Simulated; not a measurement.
# Al2H2 (triplet): one geometry, many settings at distance Al1–H3 = 1.712 Å

Aim: run Al2H2 (triplet) at one geometry under a spread of methods and options, and see what each costs and gives.

Program: an electronic-structure code, Gaussian basis. Level of theory: the settings change from run to run. These are calculated values, not measurements.

15 further runs of the same task are left out: 9 that didn't finish, 6 set aside as unsound or not needed.

## 1. The system

The geometry derives from a PBE0/def2-TZVP stationary point (not a proven minimum). One bond is set to the value named and the two fragments are kept rigid.

4 atoms, charge 0, spin multiplicity 3.

Atoms are counted from 1 here; the program's logs count them from 0.

Bond lengths: Al1–Al2 2.300 Å, Al1–H3 1.712 Å, Al2–H4 1.575 Å. Angles: Al2–Al1–H3 180.0°, Al1–Al2–H4 180.0°.

Coordinates:

```tsv
atom	x (Å)	y (Å)	z (Å)
Al1	0.0000	0.0000	1.1156
Al2	0.0000	0.0000	-1.1844
H3	0.0000	0.0000	2.8276
H4	0.0000	0.0000	-2.7589
```

## 2. MP2 on UHF/def2-mTZVP

Contents of in.yaml:

```yaml
crystal:
  periodic: [false, false, false]
  atoms:
    - {symbol: Al, position_ang: [0.000000, 0.000000, 1.115642]}
    - {symbol: Al, position_ang: [0.000000, 0.000000, -1.184370]}
    - {symbol: H, position_ang: [0.000000, 0.000000, 2.827642]}
    - {symbol: H, position_ang: [0.000000, 0.000000, -2.758913]}
basis:
  gaussian: {orbitals: def2-mTZVP}
magnetization: {spin_polarized: true, initial_magnetization: 2}
hamiltonian: {pseudopotentials: {relativity: none}}
correlation: {method: mp2, electrons: all}
output: {forces: true}
```

Command:

```sh
$ dft run in.yaml --threads 1 --pin off --events-out ev --progress --plain --max-ram 2393MiB
```

Log:

```text
Functional definition: HF
  name "HF"
  cite "Fock, Z. Phys. 61, 126 (1930) doi:10.1007/BF01340294"
  parent pbe
  exchange = exact_x
  correlation = 0
458 factors; integrals over basis functions are off by at most 1.0e-3 eV
mean field evaluation 1: about -13193.9368 eV, gradient 6.7e0 eV
mean field evaluation 2: about -13194.1127 eV, gradient 7.1e0 eV
mean field evaluation 4: about -13194.9851 eV, gradient 6.9e-1 eV
mean field evaluation 8: about -13195.0052 eV, gradient 2.0e-1 eV
mean field evaluation 16: about -13193.9348 eV, gradient 3.8e0 eV
mean field -13195.00718188 eV, -484.9075700371 hartree, gradient 4.1e-6 eV, S^2 2.029979; 4 other end points of the search recorded, 0 dependent functions left out
reference -13195.00718188 eV, -484.9075700371 hartree; 15, 13 occupied and 35, 37 virtual orbitals, 458 factors
second order -6.10504033 eV of doubles, -0.00000000 eV of singles
the calculation of the forces begins
Total energy: -13201.11222221 eV, -485.1319261311 hartree
Atom 0 at     0.000000     0.000000     1.115642 Å, force     0.000000    -0.000000     1.591377 eV/Å
Atom 1 at     0.000000     0.000000    -1.184370 Å, force    -0.000000     0.000000    -0.091782 eV/Å
Atom 2 at     0.000000     0.000000     2.827642 Å, force     0.000000    -0.000000    -1.534517 eV/Å
Atom 3 at     0.000000     0.000000    -2.758913 Å, force    -0.000000    -0.000000     0.034922 eV/Å
Dipole moment:    -0.000000     0.000000    -0.044915 e Å
```

It took 0.81 s on 1 thread of Arm Neoverse V2, shared host.

From the report: ⟨S²⟩ of the determinant 2.030 (pure triplet: 2.00).

## 3. BCCD(T)/6-31G

Contents of in.yaml:

```yaml
crystal:
  periodic: [false, false, false]
  atoms:
    - {symbol: Al, position_ang: [0.000000, 0.000000, 1.115642]}
    - {symbol: Al, position_ang: [0.000000, 0.000000, -1.184370]}
    - {symbol: H, position_ang: [0.000000, 0.000000, 2.827642]}
    - {symbol: H, position_ang: [0.000000, 0.000000, -2.758913]}
basis:
  gaussian: {orbitals: 6-31G}
magnetization: {spin_polarized: false, initial_magnetization: 2}
hamiltonian: {xc: {name: PBE}}
correlation: {method: bccd_t, electrons: valence}
scf: {lower_state_search: light}
```

Launched as before.

Log, shortened:

```text
Functional definition: PBE
  name "PBE"
  cite "Perdew, Burke & Ernzerhof, Phys. Rev. Lett. 77, 3865 (1996) doi:10.1103/PhysRevLett.77.3865"
  parent pbe
[...]
340 factors; integrals over basis functions are off by at most 1.3e-4 eV
[...]
mean field -13214.79528269 eV, -485.6347693291 hartree, gradient 6.9e-6 eV, S^2 2.000000; 0 other end points of the search recorded, 0 dependent functions left out
[...]
10 core orbitals not correlated: weight in the atoms' cores, before any rotation towards them, 1.000 or more for the frozen orbitals, at most 0.000 for the correlated occupied ones
reference -13193.06776351 eV, -484.8362977264 hartree; 5, 3 occupied and 15, 17 virtual orbitals, 340 factors
second order -1.74336347 eV of doubles, -0.22306797 eV of singles
cycle   1  -2.37910657 eV  change   -4.2e-1 eV  update   6.7e-2
[...]
cycle  11  -2.59617993 eV  change    3.3e-7 eV  update   4.4e-6
perturbative correction -0.05546946 eV, -0.0020384652 hartree
Total energy: -13195.71941290 eV, -484.9337440441 hartree
```

Run time: 1.1 s. Hardware: 1 thread of Arm Neoverse V2, shared host.

From the report: correlation -2.6516 eV; largest double amplitude 0.10.

## 4. CISD/def2-SVP

in.yaml: that of step 3 with these lines changed.

```diff
@@ -8,6 +8,5 @@
 basis:
-  gaussian: {orbitals: 6-31G}
+  gaussian: {orbitals: def2-SVP}
 magnetization: {spin_polarized: false, initial_magnetization: 2}
-hamiltonian: {xc: {name: PBE}}
-correlation: {method: bccd_t, electrons: valence}
-scf: {lower_state_search: light}
+correlation: {active_space: {ras: {orbitals: [3, 2, 31], electrons: 8, max_holes: 2, max_particles: 2}, fixed_orbitals: true}}
+output: {forces: true}
```

Launched as before.

Log, shortened:

```text
Functional definition: HF
  name "HF"
  cite "Fock, Z. Phys. 61, 126 (1930) doi:10.1007/BF01340294"
  parent pbe
[...]
422 factors; integrals over basis functions are off by at most 1.1e-3 eV
[...]
mean field -13190.76336678 eV, -484.7516127086 hartree, gradient 2.7e-6 eV, S^2 2.000000; 0 other end points of the search recorded, 0 dependent functions left out
reference -13190.76336678 eV, -484.7516127086 hartree; 15, 13 occupied and 31, 33 virtual orbitals, 422 factors
state -13194.16336559 eV, -484.8765603601 hartree
[...]
Total energy: -13194.16336559 eV, -484.8765603601 hartree
Atom 0 at     0.000000     0.000000     1.115642 Å, force     0.000000     0.000000     1.571481 eV/Å
Atom 1 at     0.000000     0.000000    -1.184370 Å, force     0.000000    -0.000000    -0.089710 eV/Å
Atom 2 at     0.000000     0.000000     2.827642 Å, force    -0.000000     0.000000    -1.592767 eV/Å
Atom 3 at     0.000000     0.000000    -2.758913 Å, force     0.000000     0.000000     0.110996 eV/Å
Dipole moment:    -0.000000    -0.000000    -0.045517 e Å
```

Run time: 1.7 s. Hardware: 1 thread of Arm Neoverse V2, shared host.

From the report: 21,182 determinants.

## 5. BCCD(T)/6-31G

in.yaml: that of step 4 with these lines changed.

```diff
@@ -8,5 +8,5 @@
 basis:
-  gaussian: {orbitals: def2-SVP}
+  gaussian: {orbitals: 6-31G}
 magnetization: {spin_polarized: false, initial_magnetization: 2}
-correlation: {active_space: {ras: {orbitals: [3, 2, 31], electrons: 8, max_holes: 2, max_particles: 2}, fixed_orbitals: true}}
-output: {forces: true}
+hamiltonian: {xc: {name: B3LYP}}
+correlation: {method: bccd_t, electrons: valence}
```

Same command.

Log, shortened:

```text
Functional definition: B3LYP
  name "B3LYP"
  cite "Stephens, Devlin, Chabalowski & Frisch, J. Phys. Chem. 98, 11623 (1994) doi:10.1021/j100096a001"
  cite "Becke, Phys. Rev. A 38, 3098 (1988) doi:10.1103/PhysRevA.38.3098"
  cite "Lee, Yang & Parr, Phys. Rev. B 37, 785 (1988) doi:10.1103/PhysRevB.37.785"
  cite "Vosko, Wilk & Nusair, Can. J. Phys. 58, 1200 (1980) doi:10.1139/p80-159"
[...]
340 factors; integrals over basis functions are off by at most 1.3e-4 eV
[...]
mean field -13223.33778094 eV, -485.9487003494 hartree, gradient 7.5e-7 eV, S^2 2.000000; 0 other end points of the search recorded, 0 dependent functions left out
[...]
10 core orbitals not correlated: weight in the atoms' cores, before any rotation towards them, 1.000 or more for the frozen orbitals, at most 0.000 for the correlated occupied ones
reference -13193.18192831 eV, -484.8404932056 hartree; 5, 3 occupied and 15, 17 virtual orbitals, 340 factors
second order -1.71601545 eV of doubles, -0.17301846 eV of singles
cycle   1  -2.30470901 eV  change   -4.2e-1 eV  update   6.8e-2
[...]
cycle  11  -2.52648094 eV  change    9.9e-7 eV  update   4.3e-6
perturbative correction -0.05537391 eV, -0.0020349536 hartree
Total energy: -13195.76378316 eV, -484.9353746212 hartree
```

It took 1.4 s on 1 thread of Arm Neoverse V2, shared host.

From the report: correlation -2.5819 eV; largest double amplitude 0.10.

## 6. CASSCF(2,3)/6-31G

in.yaml: that of step 5 with these lines changed.

```diff
@@ -8,5 +8,5 @@
 basis:
-  gaussian: {orbitals: 6-31G}
+  gaussian: {orbitals: 6-31G, fitting: {mean_field: def2-universal-jkfit}}
 magnetization: {spin_polarized: false, initial_magnetization: 2}
-hamiltonian: {xc: {name: B3LYP}}
-correlation: {method: bccd_t, electrons: valence}
+correlation: {active_space: {window: {electrons: 2, orbitals: 3}}}
+accuracy: high
```

Launched as before.

Log:

```text
Functional definition: HF
  name "HF"
  cite "Fock, Z. Phys. 61, 126 (1930) doi:10.1007/BF01340294"
  parent pbe
  exchange = exact_x
  correlation = 0
292 factors; integrals over basis functions are off by at most 1.0e-1 eV
mean field evaluation 1: about -13192.7914 eV, gradient 8.2e0 eV
mean field evaluation 2: about -13193.3894 eV, gradient 2.4e0 eV
mean field evaluation 4: about -13193.4475 eV, gradient 4.4e-2 eV
mean field evaluation 8: about -13193.3034 eV, gradient 1.0e0 eV
mean field -13193.44748860 eV, -484.8502523661 hartree, gradient 4.8e-9 eV, S^2 2.000000; 2 other end points of the search recorded, 0 dependent functions left out
reference -13193.44748860 eV, -484.8502523661 hartree; 15, 13 occupied and 15, 17 virtual orbitals, 292 factors
state -13193.44748860 eV, -484.8502523661 hartree
Total energy: -13193.44748860 eV, -484.8502523661 hartree
```

It took 0.21 s on 1 thread of Arm Neoverse V2, shared host.

From the report: 9 determinants; active occupations 1.00, 1.00, 0.00. With so small a space the active step adds no correlation: the energy is the mean field's.

## 7. CCSD(T) on UHF/def2-SVPD

Contents of in.yaml:

```yaml
crystal:
  periodic: [false, false, false]
  atoms:
    - {symbol: Al, position_ang: [0.000000, 0.000000, 1.115642]}
    - {symbol: Al, position_ang: [0.000000, 0.000000, -1.184370]}
    - {symbol: H, position_ang: [0.000000, 0.000000, 2.827642]}
    - {symbol: H, position_ang: [0.000000, 0.000000, -2.758913]}
basis:
  gaussian: {orbitals: def2-SVPD, point_charges: [{charge: -1.00, position_ang: [2.853, 0.821, -0.943]}]}
magnetization: {spin_polarized: true, initial_magnetization: 2}
hamiltonian: {pseudopotentials: {relativity: scalar}}
correlation: {method: ccsd_t, electrons: outside_noble_gas, diis_vectors: 2}
scf: {omitted_lower_state_checks: [cluster_reference]}
```

Launched as before.

Log, shortened:

```text
Functional definition: HF
  name "HF"
  cite "Fock, Z. Phys. 61, 126 (1930) doi:10.1007/BF01340294"
  parent pbe
[...]
582 factors; integrals over basis functions are off by at most 1.1e-3 eV
[...]
mean field -13213.42437190 eV, -485.5843892866 hartree, gradient 2.9e-6 eV, S^2 2.026104; 4 other end points of the search recorded, 0 dependent functions left out
10 core orbitals not correlated: weight in the atoms' cores, before any rotation towards them, 1.000 or more for the frozen orbitals, at most 0.000 for the correlated occupied ones
reference -13213.42437190 eV, -485.5843892866 hartree; 5, 3 occupied and 49, 51 virtual orbitals, 582 factors
second order -2.86017663 eV of doubles, -0.00000000 eV of singles
cycle   1  -3.44482480 eV  change   -5.8e-1 eV  update   7.5e-2
[...]
cycle  14  -3.71731335 eV  change    5.2e-8 eV  update   8.1e-6
perturbative correction -0.13810995 eV, -0.0050754472 hartree
Total energy: -13217.27979520 eV, -485.7260734797 hartree
Relativity: scalar
Checks for a lower state left out: cluster_reference
```

It took 1.6 s on 1 thread of Arm Neoverse V2, shared host.

From the report: ⟨S²⟩ of the determinant 2.026 (pure triplet: 2.00); correlation -3.8554 eV; T1 0.022; largest double amplitude 0.05.

## 8. CCSD on ROHF/aug-cc-pVDZ

Contents of in.yaml:

```yaml
crystal:
  periodic: [false, false, false]
  atoms:
    - {symbol: Al, position_ang: [0.000000, 0.000000, 1.115642]}
    - {symbol: Al, position_ang: [0.000000, 0.000000, -1.184370]}
    - {symbol: H, position_ang: [0.000000, 0.000000, 2.827642]}
    - {symbol: H, position_ang: [0.000000, 0.000000, -2.758913]}
basis:
  gaussian: {orbitals: aug-cc-pVDZ}
magnetization: {spin_polarized: false, initial_magnetization: 2}
correlation: {method: ccsd, electrons: outside_noble_gas}
```

The command is unchanged.

Log, shortened:

```text
Functional definition: HF
  name "HF"
  cite "Fock, Z. Phys. 61, 126 (1930) doi:10.1007/BF01340294"
  parent pbe
[...]
712 factors; integrals over basis functions are off by at most 9.1e-4 eV
[...]
mean field -13195.21210542 eV, -484.9151008382 hartree, gradient 2.4e-6 eV, S^2 2.000000; 1 other end points of the search recorded, 0 dependent functions left out
determinant -13195.21210542 eV, -484.9151008382 hartree, with singles and doubles -13199.06182131 eV, -485.0565752877 hartree
determinant -13191.93885507 eV, -484.7948111065 hartree, with singles and doubles -13196.17459549 eV, -484.9504716958 hartree
10 core orbitals not correlated: weight in the atoms' cores, before any rotation towards them, 1.000 or more for the frozen orbitals, at most 0.000 for the correlated occupied ones
reference -13195.21210542 eV, -484.9151008382 hartree; 5, 3 occupied and 57, 59 virtual orbitals, 712 factors
second order -2.93023622 eV of doubles, -0.04009673 eV of singles
cycle   1  -3.82584773 eV  change   -9.6e-2 eV  update   2.0e-2
[...]
cycle   8  -3.83555704 eV  change   -6.9e-6 eV  update   8.8e-6
Total energy: -13199.04766246 eV, -485.0560549596 hartree
```

Wall time 2.4 s (1 thread of Arm Neoverse V2, shared host).

From the report: correlation -3.8356 eV; T1 0.024; largest double amplitude 0.04.

## 9. CCSD on ROHF/def2-SVPD

in.yaml: that of step 8 with these lines changed.

```diff
@@ -8,4 +8,6 @@
 basis:
-  gaussian: {orbitals: aug-cc-pVDZ}
+  gaussian: {orbitals: def2-SVPD}
 magnetization: {spin_polarized: false, initial_magnetization: 2}
-correlation: {method: ccsd, electrons: outside_noble_gas}
+correlation: {method: ccsd, electrons: valence}
+scf: {lower_state_search: full}
+output: {forces: true}
```

The command is unchanged.

Log, shortened:

```text
Functional definition: HF
  name "HF"
  cite "Fock, Z. Phys. 61, 126 (1930) doi:10.1007/BF01340294"
  parent pbe
[...]
582 factors; integrals over basis functions are off by at most 1.1e-3 eV
[...]
mean field -13190.89826103 eV, -484.7565699810 hartree, gradient 1.6e-6 eV, S^2 2.000000; 7 other end points of the search recorded, 0 dependent functions left out
determinant -13190.89826103 eV, -484.7565699810 hartree, with singles and doubles -13194.73903458 eV, -484.8977158056 hartree
determinant -13188.73264132 eV, -484.6769849244 hartree, with singles and doubles -13192.81341383 eV, -484.8269505481 hartree
determinant -13188.29986807 eV, -484.6610808007 hartree, with singles and doubles -13192.21102353 eV, -484.8048131128 hartree
10 core orbitals not correlated: weight in the atoms' cores, before any rotation towards them, 1.000 or more for the frozen orbitals, at most 0.000 for the correlated occupied ones
reference -13190.89826103 eV, -484.7565699810 hartree; 5, 3 occupied and 49, 51 virtual orbitals, 582 factors
second order -2.93566927 eV of doubles, -0.04205132 eV of singles
cycle   1  -3.80888482 eV  change   -1.0e-1 eV  update   2.0e-2
[...]
cycle  11  -3.81923300 eV  change    1.9e-7 eV  update   5.9e-7
[...]
Total energy: -13194.71749404 eV, -484.8969242051 hartree
Atom 0 at     0.000000     0.000000     1.115642 Å, force    -0.000000    -0.000000     1.579534 eV/Å
Atom 1 at     0.000000     0.000000    -1.184370 Å, force     0.000000    -0.000000    -0.123863 eV/Å
Atom 2 at     0.000000     0.000000     2.827642 Å, force    -0.000000     0.000000    -1.498544 eV/Å
Atom 3 at     0.000000     0.000000    -2.758913 Å, force    -0.000000     0.000000     0.042873 eV/Å
Dipole moment:     0.000000    -0.000000    -0.046504 e Å
```

Wall time 6 s (1 thread of Arm Neoverse V2, shared host).

From the report: correlation -3.8192 eV; T1 0.025; largest double amplitude 0.07.

## 10. CCSD on UHF/def2-SVPD

in.yaml: that of step 9 with these lines changed.

```diff
@@ -9,5 +9,4 @@
   gaussian: {orbitals: def2-SVPD}
-magnetization: {spin_polarized: false, initial_magnetization: 2}
-correlation: {method: ccsd, electrons: valence}
-scf: {lower_state_search: full}
+magnetization: {spin_polarized: true, initial_magnetization: 2}
+correlation: {method: ccsd, electrons: outside_noble_gas, diis_vectors: 12}
 output: {forces: true}
```

The command is unchanged.

Log, shortened:

```text
Functional definition: HF
  name "HF"
  cite "Fock, Z. Phys. 61, 126 (1930) doi:10.1007/BF01340294"
  parent pbe
[...]
582 factors; integrals over basis functions are off by at most 1.1e-3 eV
[...]
mean field -13190.99506722 eV, -484.7601275429 hartree, gradient 2.9e-6 eV, S^2 2.025293; 3 other end points of the search recorded, 0 dependent functions left out
determinant -13190.99506722 eV, -484.7601275429 hartree, with singles and doubles -13194.73453316 eV, -484.8975503814 hartree
determinant -13188.92975924 eV, -484.6842288744 hartree, with singles and doubles -13192.81338684 eV, -484.8269495563 hartree
determinant -13188.50376940 eV, -484.6685740364 hartree, with singles and doubles -13192.20906137 eV, -484.8047410048 hartree
determinant -13187.70685604 eV, -484.6392880109 hartree, with singles and doubles -13191.85059909 eV, -484.7915677592 hartree
10 core orbitals not correlated: weight in the atoms' cores, before any rotation towards them, 1.000 or more for the frozen orbitals, at most 0.000 for the correlated occupied ones
reference -13190.99506722 eV, -484.7601275429 hartree; 5, 3 occupied and 49, 51 virtual orbitals, 582 factors
second order -2.86828479 eV of doubles, -0.00000000 eV of singles
cycle   1  -3.71296350 eV  change   -1.1e-1 eV  update   2.2e-2
[...]
cycle  11  -3.72488363 eV  change   -1.5e-7 eV  update   7.2e-7
[...]
Total energy: -13194.71995085 eV, -484.8970144913 hartree
Atom 0 at     0.000000     0.000000     1.115642 Å, force    -0.000000    -0.000000     1.580182 eV/Å
Atom 1 at     0.000000     0.000000    -1.184370 Å, force     0.000000     0.000000    -0.125221 eV/Å
Atom 2 at     0.000000     0.000000     2.827642 Å, force     0.000000     0.000000    -1.496985 eV/Å
Atom 3 at     0.000000     0.000000    -2.758913 Å, force    -0.000000    -0.000000     0.042023 eV/Å
Dipole moment:    -0.000000    -0.000000    -0.046388 e Å
```

It took 5.5 s on 1 thread of Arm Neoverse V2, shared host.

From the report: ⟨S²⟩ of the determinant 2.025 (pure triplet: 2.00); correlation -3.7249 eV; T1 0.021; largest double amplitude 0.07.

## 11. All runs side by side

Where basis and cores are those of an earlier FCI/6-31G run (-13195.8790 eV), and the state is the same kind, the miss against it is given.

```tsv
level	correlated	functions	energy (eV)	from FCI (meV)	time
MP2 on UHF/def2-mTZVP	all	50	-13201.1122		0.81 s
BCCD(T)/6-31G (on PBE orbitals)	valence	30	-13195.7194	159.6	1.1 s
CISD/def2-SVP	valence	46	-13194.1634		1.7 s
BCCD(T)/6-31G (on B3LYP orbitals)	valence	30	-13195.7638	115.2	1.4 s
CASSCF(2,3)/6-31G		30	-13193.4475	2431.5	0.21 s
CCSD(T) on UHF/def2-SVPD (beside a point charge, relativity set)	outside noble gas	64	-13217.2798		1.6 s
CCSD on ROHF/aug-cc-pVDZ	outside noble gas	72	-13199.0477		2.4 s
CCSD on ROHF/def2-SVPD	valence	64	-13194.7175		6 s
CCSD on UHF/def2-SVPD	outside noble gas	64	-13194.7200		5.5 s
```

## 12. Summary of results

```
quantity                        value
    runs                            9
quickest    CASSCF(2,3)/6-31G, 0.21 s
 slowest  CCSD on ROHF/def2-SVPD, 6 s
```

What this shows: Total energies in different bases, with other cores or another treatment of relativity can't be set against each other. CCSD on ROHF/def2-SVPD took 29 times as long as CASSCF(2,3)/6-31G; the jobs differ in more than the method. Among the correlated runs with a miss given, it spans +115 to +160 meV. Hartree-Fock, CASSCF and CASCI lack dynamic correlation by design. Cores frozen from Kohn-Sham orbitals shift the total energy.
